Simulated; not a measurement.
In HSE06 in a plane-wave PAW code, BAs in the zinc blende structure (F-43m) relaxes to a = 4.772 Å. B has 4 nearest neighbours from 2.07 Å (tetrahedral); As has 4 nearest neighbours from 2.07 Å (tetrahedral).

The Kohn–Sham gap is 1.82 eV (indirect). The valence maximum lies at Γ and the conduction minimum on the Γ–X line, 80 % of the way from Γ (6 equivalent valleys).

The bulk modulus is 146 GPa. Bader charges are B +0.19, As -0.19 e.

Measured, for comparison: gap (eV) 1.82 [indirect, absorption edge; room temperature; sources disagree; as given in Joon Sang Kang, Man Li, Huan Wu et al., Applied Physics Letters (2019), arXiv:1911.11281] against 1.82 (no spin–orbit coupling); a (Å) 4.777 [room temperature; as given in M J Lucero, T M Henderson, G E Scuseria, Journal of Physics Condensed Matter (2012), arXiv:1111.4515] against 4.772; B₀ (GPa) 142 [temperature not stated; as given in PMC11618452 (zinc blende boron arsenide), quoting Tian et al.] against 146. The calculation is for a static lattice.

Symmetry was held in the HSE06 relaxation. The volume moved by 17 % from the start of the relaxation. The hybrid was solved on a coarse mesh, the path and, where they were found, the r²SCAN edge points; its band edges are the extreme levels among these. Scalar-relativistic: spin–orbit coupling is off unless named, which matters more the heavier the elements.

Potentials: the later of the program's two PAW sets.
